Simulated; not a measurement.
We consider chalcopyrite AgAlSe₂, described by r²SCAN (PAW).

Run with plane-wave cutoff 560 eV, 8×8×8 k mesh, Fermi–Dirac smearing 0.01 eV, no spin polarisation, scalar-relativistic PAW data made under PBE.

Shape and atoms are relaxed at each volume.

The direct gap at Γ against volume; x = 100 ln(V/24.615 Å³). One gap is withheld.

| V (Å³/atom) | x | gap (eV) |
|---|---|---|
| 23.630 | -4.08 | 1.918 |
| 24.122 | -2.02 | 1.850 |
| 24.615 | 0.00 | 1.785 |
| 25.107 | 1.98 | 1.726 |
| 25.599 | 3.92 | ? |

**Question.** Fit a straight line to the rows shown, give the volume deformation potential and predict the withheld gap.

**Answer.** Means of the 4 rows: x̄ = -1.030, ȳ = 1.8197 eV. Σ(x − x̄)(y − ȳ) = -0.6476 and Σ(x − x̄)² = 20.404, so the slope is -0.0317 eV per unit of x, and dE_g/d ln V = -3.2 eV. At x = 3.92: 1.8197 + (-0.0317) × (3.92 − (-1.030)) = 1.663 eV. The run gives 1.670 eV, 0.007 eV above the line, as the curve bends the same way over all rows.

Measured, for comparison: band gap 2.55 eV (temperature not stated, not corrected to a static lattice, direct or pseudo-direct at Γ; as tabulated in Ghosh et al. (2024), arXiv:2401.16805).

Spin–orbit coupling is not included.

Note: the bulk modulus comes from volumes at which shape and atoms were relaxed.
